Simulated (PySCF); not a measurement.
# SiH2S (SMILES [SiH]S): SVWN5/STO-6G

What is the energy change on altering one bond length of SiH2S at SVWN5/STO-6G? The job is set up through a Python script.

Program for the calculation: PySCF 2.14.0.

10 further runs of the same task are left out: 1 that didn't finish, 9 set aside as unsound or not needed.

## Step 1: The molecule

SiH2S: 4 atoms, total charge 0, spin state singlet. As SMILES, `[SiH]S`. The shape is that of a PBE0-D4/def2-TZVP optimisation.

Bond lengths: Si1–S2 2.115 Å, Si1–H3 1.525 Å, S2–H4 1.346 Å. Angles: Si1–S2–H4 97.5°, S2–Si1–H3 89.3°.

## Step 2: A single-point energy at SVWN5/STO-6G

calc.py

```python
from pyscf import gto, dft

mol = gto.Mole()
mol.atom = '''
Si  -0.262800  -1.074400   0.161100
S    0.190500   0.958800  -0.206600
H    1.017500  -1.190800   0.981400
H   -0.889700   1.246000  -0.956200
'''
mol.verbose = 4
mol.max_memory = 1860
mol.spin = 0
mol.basis = 'sto-6g'
mol.build()

myscf = dft.RKS(mol)
myscf.xc = 'svwn'
myscf.grids.level = 5
myscf.conv_tol = 1e-10
myscf.kernel()
if not myscf.converged:
    myscf = myscf.newton().run(myscf.mo_coeff, myscf.mo_occ)

e_tot = myscf.e_tot
print('Final energy', e_tot)
```

Command:

```sh
$ OMP_NUM_THREADS=1 python calc.py
```

What it wrote:

```text
PySCF version 2.14.0

[INPUT] num. atoms = 4
[INPUT] num. electrons = 32
[INPUT] charge = 0
[INPUT] spin (= nelec alpha-beta = 2S) = 0
[INPUT] symmetry False subgroup None
[INPUT] Mole.unit = angstrom
[INPUT] Symbol           X                Y                Z      unit          X                Y                Z       unit  Magmom
[INPUT]  1 Si    -0.262800000000  -1.074400000000   0.161100000000 AA   -0.496620025536  -2.030321748233   0.304434878667 Bohr   0.0
[INPUT]  2 S      0.190500000000   0.958800000000  -0.206600000000 AA    0.359992826730   1.811869408233  -0.390417417335 Bohr   0.0
[INPUT]  3 H      1.017500000000  -1.190800000000   0.981400000000 AA    1.922796331745  -2.250285869132   1.854577218648 Bohr   0.0
[INPUT]  4 H     -0.889700000000   1.246000000000  -0.956200000000 AA   -1.681289333026   2.354598751208  -1.806956120309 Bohr   0.0

nuclear repulsion = 73.3930779719357
number of shells = 12
number of NR pGTOs = 120
number of NR cGTOs = 20
basis = sto-6g
ecp = {}

******** <class 'pyscf.dft.rks.RKS'> ********
method = RKS
initial guess = minao
damping factor = 0
level_shift factor = 0
DIIS = <class 'pyscf.scf.diis.CDIIS'>
diis_start_cycle = 1
diis_space = 8
diis_damp = 0
SCF conv_tol = 1e-10
SCF conv_tol_grad = None
SCF max_cycles = 50
direct_scf = True
direct_scf_tol = 1e-13
XC library pyscf.dft.libxc version 7.0.0
    S. Lehtola, C. Steigemann, M. J.T. Oliveira, and M. A.L. Marques.,  SoftwareX 7, 1–5 (2018)
XC functionals = svwn
    P. A. M. Dirac.,  Math. Proc. Cambridge Philos. Soc. 26, 376 (1930)
    F. Bloch.,  Z. Phys. 57, 545 (1929)
    S. H. Vosko, L. Wilk, and M. Nusair.,  Can. J. Phys. 58, 1200 (1980)
radial grids:
    Treutler-Ahlrichs [JCP 102, 346 (1995); DOI:10.1063/1.469408] (M4) radial grids

becke partition: Becke, JCP 88, 2547 (1988); DOI:10.1063/1.454033
pruning grids: <function nwchem_prune>
grids dens level: 5
symmetrized grids: False
atomic radii adjust function: <function treutler_atomic_radii_adjust>
small_rho_cutoff = 0
Set gradient conv threshold to 1e-05
Initial guess from minao.
tot grids = 133680
init E= -683.497134525459
  HOMO = -0.204967674782233  LUMO = -0.0608225442757071  gap/eV = 3.92239
cycle= 1 E= -683.702368145564  delta_E= -0.205  |g|= 0.272  |ddm|= 2.41
  HOMO = -0.0751213859700807  LUMO = 0.0303557991738672  gap/eV = 2.87018
cycle= 2 E= -683.305198749037  delta_E= 0.397  |g|= 1.01  |ddm|= 2.16
  HOMO = -0.0646729554710406  LUMO = 0.0404121993438745  gap/eV = 2.85951
cycle= 3 E= -683.737010058039  delta_E= -0.432  |g|= 0.0667  |ddm|= 1.73
  HOMO = -0.0738716102499059  LUMO = 0.0326029477034912  gap/eV = 2.89732
cycle= 4 E= -683.739454774261  delta_E= -0.00244  |g|= 0.0284  |ddm|= 0.248
  HOMO = -0.073407903423335  LUMO = 0.0336824303371989  gap/eV = 2.91408
cycle= 5 E= -683.739905761069  delta_E= -0.000451  |g|= 0.00402  |ddm|= 0.062
  HOMO = -0.0731385505710102  LUMO = 0.034039171478678  gap/eV = 2.91645
cycle= 6 E= -683.739913065097  delta_E= -7.3e-06  |g|= 0.00137  |ddm|= 0.00627
  HOMO = -0.0730977264494849  LUMO = 0.0340924648936682  gap/eV = 2.91679
cycle= 7 E= -683.739914099638  delta_E= -1.03e-06  |g|= 5.23e-05  |ddm|= 0.00299
  HOMO = -0.0730951853334197  LUMO = 0.0341070044679065  gap/eV = 2.91712
cycle= 8 E= -683.739914101451  delta_E= -1.81e-09  |g|= 4.43e-06  |ddm|= 0.000168
  HOMO = -0.073095091571966  LUMO = 0.0341068385749991  gap/eV = 2.91711
cycle= 9 E= -683.739914101468  delta_E= -1.69e-11  |g|= 8.14e-07  |ddm|= 1.98e-05
  HOMO = -0.0730949055417692  LUMO = 0.0341069939564835  gap/eV = 2.91711
Extra cycle  E= -683.739914101467  delta_E= 2.27e-13  |g|= 1.58e-06  |ddm|= 7.32e-06
converged SCF energy = -683.739914101467
Final energy -683.7399141014674
```

Run time: 3.3 s. Hardware: 1 thread of Intel Xeon Platinum 8259CL at 2.50GHz (Skylake/Cascade Lake), shared host; peak memory 0.14 GiB.

## Step 3: The distorted shape

run.py

```python
from pyscf import gto, dft

mol = gto.M(
    atom=[
    ('Si', (-1.799170, -0.934719, -0.823266)),
    ('S', (-1.345870, 1.098481, -1.190966)),
    ('H', (1.017500, -1.190800, 0.981400)),
    ('H', (-2.426070, 1.385681, -1.940566)),
],
    verbose=3,
    basis='sto-6g',
    spin=0,
    max_memory=1860,
)

mf = dft.RKS(mol)
mf.xc = 'svwn'
mf.conv_tol = 1e-10
mf.grids.level = 5
mf.kernel()
if not mf.converged:
    mf = mf.newton().run(mf.mo_coeff, mf.mo_occ)

e_final = mf.e_tot
print(f'total energy: {e_final:.8f} hartree')
```

Command:

```sh
$ OMP_NUM_THREADS=1 python run.py
```

What it wrote:

```text
converged SCF energy = -683.531145695081
total energy: -683.53114570 hartree
```

Run time: 6.6 s. Hardware: 1 thread of Intel Xeon Platinum 8259CL at 2.50GHz (Skylake/Cascade Lake), shared host; peak memory 0.14 GiB.

## Step 4: Results

At SVWN5/STO-6G:

```
                                                          quantity          value
                                         first shape: total energy  -683.73991 Eh
                                        first shape: dipole moment         0.89 D
                                          first shape: HOMO energy       -1.99 eV
                                          first shape: LUMO energy        0.93 eV
                                        first shape: HOMO–LUMO gap        2.92 eV
                                     distorted shape: total energy  -683.53115 Eh
                                    distorted shape: dipole moment         3.93 D
                                      distorted shape: HOMO energy       -0.41 eV
                                      distorted shape: LUMO energy        0.40 eV
                                    distorted shape: HOMO–LUMO gap        0.81 eV
energy change with the Si1–H3 bond stretched from 1.525 to 3.355 Å       5.681 eV
```

One bond (distorted shape) is far stretched, which a spin-restricted single reference describes badly; a broken-symmetry solution may lie lower. With the Si1–H3 bond stretched from 1.525 to 3.355 Å the energy rises by 5.68 eV (548 kJ/mol). The first shape isn't relaxed at this level, so the change isn't measured from a minimum. A restricted reference can't describe the breaking bond well at this length. The minimal basis adds a large error of its own. Mulliken charges (first shape) run from -0.15 on H3 to +0.20 on Si1; they depend strongly on the basis. Mulliken charges (distorted shape) run from -0.20 on H3 to +0.22 on Si1; they depend strongly on the basis.
